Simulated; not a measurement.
# AlPH (quartet): PBE, r2SCAN, PBE0, B3LYP, wB97M-V, B2PLYP over vertical spin and charge gaps, cc-pVTZ, part 2 of 3

Gaussian basis; cc-pVTZ, all electrons in the functionals, frozen cores in the correlation of double hybrids and RPA. Earlier steps stand in the parts before.

### 15 PBE0, charge 1, triplet

Input file in.yaml:

```yaml
crystal:
  periodic: [false, false, false]
  atoms:
    - {symbol: Al, position_ang: [0.000000, -0.107696, 1.237712]}
    - {symbol: P, position_ang: [0.000000, 0.051009, -1.143237]}
    - {symbol: H, position_ang: [0.000000, 1.315423, 1.999097]}
basis:
  gaussian: {orbitals: cc-pVTZ}
total_charge: 1
magnetization: {spin_polarized: true, initial_magnetization: 2}
hamiltonian: {xc: {name: PBE0}}
output: {orbitals: {seedname: orbitals}}
```

The run is started by

```bash
dft run in.yaml --threads 1 --pin off --events-out ev --progress --plain --max-ram 3968MiB --backend cpu
```

The program printed, cut to the lines that bear on the results:

```text
Functional definition: PBE0
  name "PBE0"
  cite "Adamo & Barone, J. Chem. Phys. 110, 6158 (1999) doi:10.1063/1.478522"
  cite "Perdew, Burke & Ernzerhof, Phys. Rev. Lett. 77, 3865 (1996) doi:10.1103/PhysRevLett.77.3865"
  parent pbe
[...]
629 factors; their error is unknown
[...]
mean field -15885.36481399 eV, -583.7763894270 hartree, gradient 3.4e-5 eV, S^2 2.020644; 2 other end points of the search recorded, 0 dependent functions left out
reference -15885.36484139 eV, -583.7763904340 hartree; 15, 13 occupied and 67, 69 virtual orbitals, 629 factors
Total energy: -15885.36484139 eV, -583.7763904340 hartree
```

It took 2 s on 1 thread of AMD EPYC 7R13, shared host.

From the report: ⟨S²⟩ of the determinant 2.021 (pure triplet: 2.00).

From charge 0, quartet: +7.557 eV.

Orbitals, density, ELF and potential are computed afterwards from the orbital file.

Frontier orbitals at PBE0/cc-pVTZ (alpha spin), with the share of their density that lies nearest to each atom:

| orbital | energy (eV) | lies on |
| --- | --- | --- |
| HOMO | -13.26 | P2 86 %; Al1 12 % |
| LUMO | -9.46 | Al1 62 %; P2 23 %; H3 14 % |

ELF in a plane through or near 3 of the atoms.

Ten even steps from ' ' (0.00) to '@' (1.00):
```
                                                        
                            ..                          
                    ::==******==--..                    
                  ..++##%%%%##**++--..                  
                ..::**%%@@%%****++==::..                
        ..::::::--==##@@%%==  ....--++++==::            
      ..--==++++++++%%@@**..--==....##%%##**            
    ..--++**##******%%%%==..####==  %%@@@@@@--          
    --**%%%%##==--==%%%%++::%%##----@@@@@@@@##..        
    ==##%%@@--::++..##%%##..==--..**@@@@@@@@%%::        
  ..++##%%@@::++##==++%%##--  ::##@@@@@@@@@@%%==        
  ..++##%%@@..==%%==**##**--..**@@@@@@@@@@@@@@==        
    ==**%%@@##====++##**==::..++@@@@@@@@@@@@##::        
    ::++##%%@@%%%%%%##**--..  --%%@@@@@@@@@@++          
    ..--++##%%%%%%##**==::    ..**@@@@@@@@%%..          
        ::--++++++++==::..      ..--++++--..            
          ..::::--::....                                
                                                        
                                                        
                                                        
```
The map spans 8.9 Å across and 6.5 Å up, centred on the molecule. Atoms in the plane (x, y in Å): Al1 (0.3, 0.7), P2 (-1.9, -0.2), H3 (1.5, -0.4).

log10 of the density (e/Å³) in the same plane.

Values, 10 rows by 14 columns:
```
-4.0 -4.0 -3.8 -3.6 -3.5 -3.3 -3.1 -3.1 -3.3 -3.7 -4.0 -4.0 -4.0 -4.0
-4.0 -4.0 -3.5 -3.0 -2.7 -2.3 -2.0 -2.0 -2.2 -2.7 -3.3 -4.0 -4.0 -4.0
-4.0 -3.2 -2.7 -2.2 -2.0 -1.5 -1.3 -1.2 -1.4 -1.9 -2.5 -3.4 -4.0 -4.0
-3.4 -2.5 -1.8 -1.2 -1.0 -0.8 -0.6  0.5 -0.3 -1.2 -1.7 -2.7 -3.5 -4.0
-3.0 -1.9 -1.1 -0.3 -0.1 -0.3 -0.4  1.3  0.5 -0.5 -1.1 -2.2 -3.1 -4.0
-2.9 -1.7 -0.8  0.2  1.8 -0.1 -0.5 -0.6 -0.3  0.0 -0.7 -1.9 -2.9 -4.0
-3.0 -1.9 -1.0 -0.3  0.0 -0.4 -1.0 -1.2 -0.8 -0.4 -1.0 -2.1 -3.0 -4.0
-3.4 -2.4 -1.6 -1.0 -0.8 -1.1 -1.6 -1.9 -1.7 -1.5 -1.8 -2.6 -3.4 -4.0
-4.0 -3.1 -2.6 -2.1 -1.9 -2.1 -2.5 -2.9 -2.8 -2.7 -2.9 -3.5 -4.0 -4.0
-4.0 -4.0 -3.6 -3.2 -3.1 -3.2 -3.5 -3.9 -3.9 -3.9 -4.0 -4.0 -4.0 -4.0
```
The map spans 8.9 Å across and 6.5 Å up, centred on the molecule. Atoms in the plane (x, y in Å): Al1 (0.3, 0.7), P2 (-1.9, -0.2), H3 (1.5, -0.4).

On the surface of density 0.002 e/bohr³ the electrostatic potential runs from 4.54 to 9.88 V.

The spin density lies nearest to P2 89 %; Al1 7 %.

### 16 PBE0, charge 1, quintet

Edit in.yaml of step 15 so:

```diff
@@ -9,3 +9,3 @@
 total_charge: 1
-magnetization: {spin_polarized: true, initial_magnetization: 2}
+magnetization: {spin_polarized: true, initial_magnetization: 4}
 hamiltonian: {xc: {name: PBE0}}
```

The command is unchanged.

The program printed, cut to the lines that bear on the results:

```text
Functional definition: PBE0
  name "PBE0"
  cite "Adamo & Barone, J. Chem. Phys. 110, 6158 (1999) doi:10.1063/1.478522"
  cite "Perdew, Burke & Ernzerhof, Phys. Rev. Lett. 77, 3865 (1996) doi:10.1103/PhysRevLett.77.3865"
  parent pbe
[...]
629 factors; their error is unknown
[...]
mean field -15883.67477395 eV, -583.7142816011 hartree, gradient 4.1e-5 eV, S^2 6.008782; 0 other end points of the search recorded, 0 dependent functions left out
reference -15883.67480223 eV, -583.7142826405 hartree; 16, 12 occupied and 66, 70 virtual orbitals, 629 factors
Total energy: -15883.67480223 eV, -583.7142826405 hartree
```

Run time: 1.4 s. Hardware: 1 thread of AMD EPYC 7R13, shared host.

From the report: ⟨S²⟩ of the determinant 6.009 (pure quintet: 6.00).

From charge 0, quartet: +9.247 eV.

### 17 B3LYP, charge 0, quartet

Edit in.yaml of step 16 so:

```diff
@@ -8,5 +8,3 @@
   gaussian: {orbitals: cc-pVTZ}
-total_charge: 1
-magnetization: {spin_polarized: true, initial_magnetization: 4}
-hamiltonian: {xc: {name: PBE0}}
-output: {orbitals: {seedname: orbitals}}
+magnetization: {spin_polarized: true, initial_magnetization: 3}
+hamiltonian: {xc: {name: B3LYP}}
```

The command is unchanged.

The program printed, cut to the lines that bear on the results:

```text
Functional definition: B3LYP
  name "B3LYP"
  cite "Stephens, Devlin, Chabalowski & Frisch, J. Phys. Chem. 98, 11623 (1994) doi:10.1021/j100096a001"
  cite "Becke, Phys. Rev. A 38, 3098 (1988) doi:10.1103/PhysRevA.38.3098"
  cite "Lee, Yang & Parr, Phys. Rev. B 37, 785 (1988) doi:10.1103/PhysRevB.37.785"
  cite "Vosko, Wilk & Nusair, Can. J. Phys. 58, 1200 (1980) doi:10.1139/p80-159"
[...]
613 factors; their error is unknown
[...]
mean field -15900.61571068 eV, -584.3368495431 hartree, gradient 4.8e-5 eV, S^2 3.756129; 1 other end points of the search recorded, 0 dependent functions left out
reference -15900.61592350 eV, -584.3368573640 hartree; 16, 13 occupied and 66, 69 virtual orbitals, 613 factors
Total energy: -15900.61592350 eV, -584.3368573640 hartree
```

Wall time 1.8 s (1 thread of AMD EPYC 7R13, shared host).

From the report: ⟨S²⟩ of the determinant 3.756 (pure quartet: 3.75).

### 18 B3LYP, charge 0, doublet

Edit in.yaml of step 17 so:

```diff
@@ -8,3 +8,3 @@
   gaussian: {orbitals: cc-pVTZ}
-magnetization: {spin_polarized: true, initial_magnetization: 3}
+magnetization: {spin_polarized: true, initial_magnetization: 1}
 hamiltonian: {xc: {name: B3LYP}}
```

The command is unchanged.

The program printed, cut to the lines that bear on the results:

```text
Functional definition: B3LYP
  name "B3LYP"
  cite "Stephens, Devlin, Chabalowski & Frisch, J. Phys. Chem. 98, 11623 (1994) doi:10.1021/j100096a001"
  cite "Becke, Phys. Rev. A 38, 3098 (1988) doi:10.1103/PhysRevA.38.3098"
  cite "Lee, Yang & Parr, Phys. Rev. B 37, 785 (1988) doi:10.1103/PhysRevB.37.785"
  cite "Vosko, Wilk & Nusair, Can. J. Phys. 58, 1200 (1980) doi:10.1139/p80-159"
[...]
613 factors; their error is unknown
[...]
mean field -15900.90586933 eV, -584.3475126768 hartree, gradient 3.5e-6 eV, S^2 1.346238; 13 other end points of the search recorded, 0 dependent functions left out
reference -15900.90607787 eV, -584.3475203406 hartree; 15, 14 occupied and 67, 68 virtual orbitals, 613 factors
Total energy: -15900.90607787 eV, -584.3475203406 hartree
```

Run time: 16 s. Hardware: 1 thread of AMD EPYC 7R13, shared host.

From the report: ⟨S²⟩ of the determinant 1.346 (pure doublet: 0.75). The determinant is far from a pure spin state, so its energy mixes those of several spin states (harmless only where they are near-degenerate, as at dissociation).

From charge 0, quartet: -0.290 eV.

### 19 B3LYP, charge 0, sextet

Edit in.yaml of step 18 so:

```diff
@@ -8,3 +8,3 @@
   gaussian: {orbitals: cc-pVTZ}
-magnetization: {spin_polarized: true, initial_magnetization: 1}
+magnetization: {spin_polarized: true, initial_magnetization: 5}
 hamiltonian: {xc: {name: B3LYP}}
```

Same command.

The program printed, cut to the lines that bear on the results:

```text
Functional definition: B3LYP
  name "B3LYP"
  cite "Stephens, Devlin, Chabalowski & Frisch, J. Phys. Chem. 98, 11623 (1994) doi:10.1021/j100096a001"
  cite "Becke, Phys. Rev. A 38, 3098 (1988) doi:10.1103/PhysRevA.38.3098"
  cite "Lee, Yang & Parr, Phys. Rev. B 37, 785 (1988) doi:10.1103/PhysRevB.37.785"
  cite "Vosko, Wilk & Nusair, Can. J. Phys. 58, 1200 (1980) doi:10.1139/p80-159"
[...]
613 factors; their error is unknown
[...]
mean field -15896.87610071 eV, -584.1994214116 hartree, gradient 6.5e-5 eV, S^2 8.754770; 0 other end points of the search recorded, 0 dependent functions left out
reference -15896.87631045 eV, -584.1994291194 hartree; 17, 12 occupied and 65, 70 virtual orbitals, 613 factors
Total energy: -15896.87631045 eV, -584.1994291194 hartree
```

Wall time 1.4 s (1 thread of AMD EPYC 7R13, shared host).

From the report: ⟨S²⟩ of the determinant 8.755 (pure sextet: 8.75).

From charge 0, quartet: +3.740 eV.

### 20 B3LYP, charge 1, triplet

Edit in.yaml of step 19 so:

```diff
@@ -8,3 +8,4 @@
   gaussian: {orbitals: cc-pVTZ}
-magnetization: {spin_polarized: true, initial_magnetization: 5}
+total_charge: 1
+magnetization: {spin_polarized: true, initial_magnetization: 2}
 hamiltonian: {xc: {name: B3LYP}}
```

Launched as before.

The program printed, cut to the lines that bear on the results:

```text
Functional definition: B3LYP
  name "B3LYP"
  cite "Stephens, Devlin, Chabalowski & Frisch, J. Phys. Chem. 98, 11623 (1994) doi:10.1021/j100096a001"
  cite "Becke, Phys. Rev. A 38, 3098 (1988) doi:10.1103/PhysRevA.38.3098"
  cite "Lee, Yang & Parr, Phys. Rev. B 37, 785 (1988) doi:10.1103/PhysRevB.37.785"
  cite "Vosko, Wilk & Nusair, Can. J. Phys. 58, 1200 (1980) doi:10.1139/p80-159"
[...]
613 factors; their error is unknown
[...]
mean field -15893.13388350 eV, -584.0618974657 hartree, gradient 3.7e-5 eV, S^2 2.014433; 2 other end points of the search recorded, 0 dependent functions left out
reference -15893.13409045 eV, -584.0619050708 hartree; 15, 13 occupied and 67, 69 virtual orbitals, 613 factors
Total energy: -15893.13409045 eV, -584.0619050708 hartree
```

Wall time 2.3 s (1 thread of AMD EPYC 7R13, shared host).

From the report: ⟨S²⟩ of the determinant 2.014 (pure triplet: 2.00).

From charge 0, quartet: +7.482 eV.

### 21 B3LYP, charge 1, quintet

Edit in.yaml of step 20 so:

```diff
@@ -9,3 +9,3 @@
 total_charge: 1
-magnetization: {spin_polarized: true, initial_magnetization: 2}
+magnetization: {spin_polarized: true, initial_magnetization: 4}
 hamiltonian: {xc: {name: B3LYP}}
```

Same command.

The program printed, cut to the lines that bear on the results:

```text
Functional definition: B3LYP
  name "B3LYP"
  cite "Stephens, Devlin, Chabalowski & Frisch, J. Phys. Chem. 98, 11623 (1994) doi:10.1021/j100096a001"
  cite "Becke, Phys. Rev. A 38, 3098 (1988) doi:10.1103/PhysRevA.38.3098"
  cite "Lee, Yang & Parr, Phys. Rev. B 37, 785 (1988) doi:10.1103/PhysRevB.37.785"
  cite "Vosko, Wilk & Nusair, Can. J. Phys. 58, 1200 (1980) doi:10.1139/p80-159"
[...]
613 factors; their error is unknown
[...]
mean field -15891.30420946 eV, -583.9946581848 hartree, gradient 7.8e-5 eV, S^2 6.008188; 0 other end points of the search recorded, 0 dependent functions left out
reference -15891.30441218 eV, -583.9946656344 hartree; 16, 12 occupied and 66, 70 virtual orbitals, 613 factors
Total energy: -15891.30441218 eV, -583.9946656344 hartree
```

Wall time 1.5 s (1 thread of AMD EPYC 7R13, shared host).

From the report: ⟨S²⟩ of the determinant 6.008 (pure quintet: 6.00).

From charge 0, quartet: +9.312 eV.

### 22 wB97M-V, charge 0, quartet

Edit in.yaml of step 21 so:

```diff
@@ -8,4 +8,4 @@
   gaussian: {orbitals: cc-pVTZ}
-total_charge: 1
-magnetization: {spin_polarized: true, initial_magnetization: 4}
-hamiltonian: {xc: {name: B3LYP}}
+magnetization: {spin_polarized: true, initial_magnetization: 3}
+hamiltonian: {xc: {name: wB97M-V}}
+output: {forces: true, orbitals: {seedname: orbitals}}
```

Launched as before.

The program printed:

```text
Functional definition: wB97M-V
  name "wB97M-V"
  cite "Mardirossian & Head-Gordon, J. Chem. Phys. 144, 214110 (2016) doi:10.1063/1.4952647"
  cite "Becke, J. Chem. Phys. 107, 8554 (1997) doi:10.1063/1.475007"
  cite "Vydrov & Van Voorhis, J. Chem. Phys. 133, 244103 (2010) doi:10.1063/1.3521275"
  # Of w^i u^j: cxij and so on, Table III.
  parameter omega = 0.3/bohr
  parameter cx = 0.15
  parameter cx01 = 1.007
  parameter cx10 = 0.259
  parameter css00 = 0.443
  parameter css04 = -1.437
  parameter css10 = -4.535
  parameter css20 = -3.390
  parameter css43 = 4.278
  parameter cos00 = 1.000
  parameter cos10 = 1.358
  parameter cos20 = 2.924
  parameter cos21 = -8.812
  parameter cos60 = -1.390
  parameter cos61 = 9.142
  parameter b = 6.0
  parameter c = 0.01
  gx(w, u) = 1 - cx + cx01*u + cx10*w
  gss(w, u) = css00 + css04*u^4 + css10*w + css20*w^2 + css43*w^4*u^3
  gos(w, u) = cos00 + cos10*w + (cos20 + cos21*u)*w^2 + (cos60 + cos61*u)*w^6
  exchange = spin_sum(e_x_unif_sr(omega)*gx(b97_w, b97_u_x)) + cx*exact_x_sr(omega) + exact_x_lr(omega)
  correlation = spin_sum(e_c_pw_mod_same_spin*gss(b97_w, b97_u_same))
      + integral(e_c_pw_mod_opposite_spin*gos(b97_w_opposite, b97_u_opposite)) + vv10(b, c)
598 factors; their error is unknown
129 factors; integrals over basis functions are off by at most 5.6e-5 eV
mean field evaluation 1: about -15897.7527 eV, gradient 6.5e0 eV
mean field evaluation 2: about -15898.1645 eV, gradient 2.2e0 eV
mean field evaluation 4: about -15898.2388 eV, gradient 3.9e-1 eV
mean field evaluation 8: about -15898.3021 eV, gradient 1.3e-1 eV
mean field evaluation 16: about -15898.3031 eV, gradient 2.1e-3 eV
mean field -15898.30306085 eV, -584.2518612295 hartree, gradient 5.9e-5 eV, S^2 3.755302; 1 other end points of the search recorded, 0 dependent functions left out
the calculation of the forces begins
reference -15898.30309756 eV, -584.2518625784 hartree; 16, 13 occupied and 66, 69 virtual orbitals, 598 factors
Total energy: -15898.30309756 eV, -584.2518625784 hartree
Atom 0 at     0.000000    -0.107696     1.237712 Å, force    -0.000000     0.015417     0.052842 eV/Å
Atom 1 at     0.000000     0.051009    -1.143237 Å, force    -0.000000     0.007959    -0.030422 eV/Å
Atom 2 at     0.000000     1.315423     1.999097 Å, force    -0.000000    -0.023376    -0.022420 eV/Å
Dipole moment:    -0.000000    -0.153520     0.125016 e Å
```

It took 7 s on 1 thread of AMD EPYC 7R13, shared host; peak memory 0.26 GiB.

From the report: ⟨S²⟩ of the determinant 3.755 (pure quartet: 3.75).

### 23 wB97M-V, charge 0, doublet

Edit in.yaml of step 22 so:

```diff
@@ -8,4 +8,4 @@
   gaussian: {orbitals: cc-pVTZ}
-magnetization: {spin_polarized: true, initial_magnetization: 3}
+magnetization: {spin_polarized: true, initial_magnetization: 1}
 hamiltonian: {xc: {name: wB97M-V}}
-output: {forces: true, orbitals: {seedname: orbitals}}
+output: {orbitals: {seedname: orbitals}}
```

Launched as before.

The program printed, cut to the lines that bear on the results:

```text
Functional definition: wB97M-V
  name "wB97M-V"
  cite "Mardirossian & Head-Gordon, J. Chem. Phys. 144, 214110 (2016) doi:10.1063/1.4952647"
  cite "Becke, J. Chem. Phys. 107, 8554 (1997) doi:10.1063/1.475007"
  cite "Vydrov & Van Voorhis, J. Chem. Phys. 133, 244103 (2010) doi:10.1063/1.3521275"
  # Of w^i u^j: cxij and so on, Table III.
[...]
  gx(w, u) = 1 - cx + cx01*u + cx10*w
[...]
      + integral(e_c_pw_mod_opposite_spin*gos(b97_w_opposite, b97_u_opposite)) + vv10(b, c)
598 factors; their error is unknown
129 factors; integrals over basis functions are off by at most 5.6e-5 eV
[...]
mean field -15898.53941447 eV, -584.2605470647 hartree, gradient 1.3e-5 eV, S^2 1.385482; 8 other end points of the search recorded, 0 dependent functions left out
reference -15898.53945164 eV, -584.2605484308 hartree; 15, 14 occupied and 67, 68 virtual orbitals, 598 factors
Total energy: -15898.53945164 eV, -584.2605484308 hartree
```

Wall time 44 s (1 thread of AMD EPYC 7R13, shared host); peak memory 0.31 GiB.

From the report: ⟨S²⟩ of the determinant 1.385 (pure doublet: 0.75). The determinant is far from a pure spin state, so its energy mixes those of several spin states (harmless only where they are near-degenerate, as at dissociation).

From charge 0, quartet: -0.236 eV.

### 24 wB97M-V, charge 0, sextet

Edit in.yaml of step 23 so:

```diff
@@ -8,4 +8,4 @@
   gaussian: {orbitals: cc-pVTZ}
-magnetization: {spin_polarized: true, initial_magnetization: 1}
+magnetization: {spin_polarized: true, initial_magnetization: 5}
 hamiltonian: {xc: {name: wB97M-V}}
-output: {orbitals: {seedname: orbitals}}
+output: {forces: true, orbitals: {seedname: orbitals}}
```

Same command.

The program printed:

```text
Functional definition: wB97M-V
  name "wB97M-V"
  cite "Mardirossian & Head-Gordon, J. Chem. Phys. 144, 214110 (2016) doi:10.1063/1.4952647"
  cite "Becke, J. Chem. Phys. 107, 8554 (1997) doi:10.1063/1.475007"
  cite "Vydrov & Van Voorhis, J. Chem. Phys. 133, 244103 (2010) doi:10.1063/1.3521275"
  # Of w^i u^j: cxij and so on, Table III.
  parameter omega = 0.3/bohr
  parameter cx = 0.15
  parameter cx01 = 1.007
  parameter cx10 = 0.259
  parameter css00 = 0.443
  parameter css04 = -1.437
  parameter css10 = -4.535
  parameter css20 = -3.390
  parameter css43 = 4.278
  parameter cos00 = 1.000
  parameter cos10 = 1.358
  parameter cos20 = 2.924
  parameter cos21 = -8.812
  parameter cos60 = -1.390
  parameter cos61 = 9.142
  parameter b = 6.0
  parameter c = 0.01
  gx(w, u) = 1 - cx + cx01*u + cx10*w
  gss(w, u) = css00 + css04*u^4 + css10*w + css20*w^2 + css43*w^4*u^3
  gos(w, u) = cos00 + cos10*w + (cos20 + cos21*u)*w^2 + (cos60 + cos61*u)*w^6
  exchange = spin_sum(e_x_unif_sr(omega)*gx(b97_w, b97_u_x)) + cx*exact_x_sr(omega) + exact_x_lr(omega)
  correlation = spin_sum(e_c_pw_mod_same_spin*gss(b97_w, b97_u_same))
      + integral(e_c_pw_mod_opposite_spin*gos(b97_w_opposite, b97_u_opposite)) + vv10(b, c)
598 factors; their error is unknown
129 factors; integrals over basis functions are off by at most 5.6e-5 eV
mean field evaluation 1: about -15893.8869 eV, gradient 6.3e0 eV
mean field evaluation 2: about -15894.3164 eV, gradient 2.8e0 eV
mean field evaluation 4: about -15894.4087 eV, gradient 3.3e-1 eV
mean field evaluation 8: about -15894.4698 eV, gradient 1.1e-1 eV
mean field evaluation 16: about -15894.4702 eV, gradient 4.2e-4 eV
mean field -15894.47019571 eV, -584.1110060336 hartree, gradient 4.2e-5 eV, S^2 8.754469; 0 other end points of the search recorded, 0 dependent functions left out
the calculation of the forces begins
reference -15894.47022995 eV, -584.1110072917 hartree; 17, 12 occupied and 65, 70 virtual orbitals, 598 factors
Total energy: -15894.47022995 eV, -584.1110072917 hartree
Atom 0 at     0.000000    -0.107696     1.237712 Å, force    -0.000000    -0.821666     2.567825 eV/Å
Atom 1 at     0.000000     0.051009    -1.143237 Å, force    -0.000000     0.486601    -2.175603 eV/Å
Atom 2 at     0.000000     1.315423     1.999097 Å, force    -0.000000     0.335065    -0.392222 eV/Å
Dipole moment:    -0.000000     0.020141    -0.629295 e Å
```

Run time: 6.5 s. Hardware: 1 thread of AMD EPYC 7R13, shared host; peak memory 0.27 GiB.

From the report: ⟨S²⟩ of the determinant 8.754 (pure sextet: 8.75).

From charge 0, quartet: +3.833 eV.

### 25 wB97M-V, charge 1, triplet

Edit in.yaml of step 24 so:

```diff
@@ -8,4 +8,5 @@
   gaussian: {orbitals: cc-pVTZ}
-magnetization: {spin_polarized: true, initial_magnetization: 5}
+total_charge: 1
+magnetization: {spin_polarized: true, initial_magnetization: 2}
 hamiltonian: {xc: {name: wB97M-V}}
-output: {forces: true, orbitals: {seedname: orbitals}}
+output: {orbitals: {seedname: orbitals}}
```

Same command.

The program printed, cut to the lines that bear on the results:

```text
Functional definition: wB97M-V
  name "wB97M-V"
  cite "Mardirossian & Head-Gordon, J. Chem. Phys. 144, 214110 (2016) doi:10.1063/1.4952647"
  cite "Becke, J. Chem. Phys. 107, 8554 (1997) doi:10.1063/1.475007"
  cite "Vydrov & Van Voorhis, J. Chem. Phys. 133, 244103 (2010) doi:10.1063/1.3521275"
  # Of w^i u^j: cxij and so on, Table III.
[...]
  gx(w, u) = 1 - cx + cx01*u + cx10*w
[...]
      + integral(e_c_pw_mod_opposite_spin*gos(b97_w_opposite, b97_u_opposite)) + vv10(b, c)
598 factors; their error is unknown
129 factors; integrals over basis functions are off by at most 5.6e-5 eV
[...]
mean field -15890.94507700 eV, -583.9814603103 hartree, gradient 7.7e-5 eV, S^2 2.023692; 2 other end points of the search recorded, 0 dependent functions left out
reference -15890.94511850 eV, -583.9814618353 hartree; 15, 13 occupied and 67, 69 virtual orbitals, 598 factors
Total energy: -15890.94511850 eV, -583.9814618353 hartree
```

Wall time 7 s (1 thread of AMD EPYC 7R13, shared host); peak memory 0.26 GiB.

From the report: ⟨S²⟩ of the determinant 2.024 (pure triplet: 2.00).

From charge 0, quartet: +7.358 eV.

### 26 wB97M-V, charge 1, quintet

Edit in.yaml of step 25 so:

```diff
@@ -9,3 +9,3 @@
 total_charge: 1
-magnetization: {spin_polarized: true, initial_magnetization: 2}
+magnetization: {spin_polarized: true, initial_magnetization: 4}
 hamiltonian: {xc: {name: wB97M-V}}
```

The command is unchanged.

The program printed, cut to the lines that bear on the results:

```text
Functional definition: wB97M-V
  name "wB97M-V"
  cite "Mardirossian & Head-Gordon, J. Chem. Phys. 144, 214110 (2016) doi:10.1063/1.4952647"
  cite "Becke, J. Chem. Phys. 107, 8554 (1997) doi:10.1063/1.475007"
  cite "Vydrov & Van Voorhis, J. Chem. Phys. 133, 244103 (2010) doi:10.1063/1.3521275"
  # Of w^i u^j: cxij and so on, Table III.
[...]
  gx(w, u) = 1 - cx + cx01*u + cx10*w
[...]
      + integral(e_c_pw_mod_opposite_spin*gos(b97_w_opposite, b97_u_opposite)) + vv10(b, c)
598 factors; their error is unknown
129 factors; integrals over basis functions are off by at most 5.6e-5 eV
[...]
mean field -15889.09259685 eV, -583.9133829205 hartree, gradient 2.7e-5 eV, S^2 6.007946; 0 other end points of the search recorded, 0 dependent functions left out
reference -15889.09263544 eV, -583.9133843385 hartree; 16, 12 occupied and 66, 70 virtual orbitals, 598 factors
Total energy: -15889.09263544 eV, -583.9133843385 hartree
```

It took 5.5 s on 1 thread of AMD EPYC 7R13, shared host; peak memory 0.26 GiB.

From the report: ⟨S²⟩ of the determinant 6.008 (pure quintet: 6.00).

From charge 0, quartet: +9.210 eV.

(Continued in part 3 of 3.)
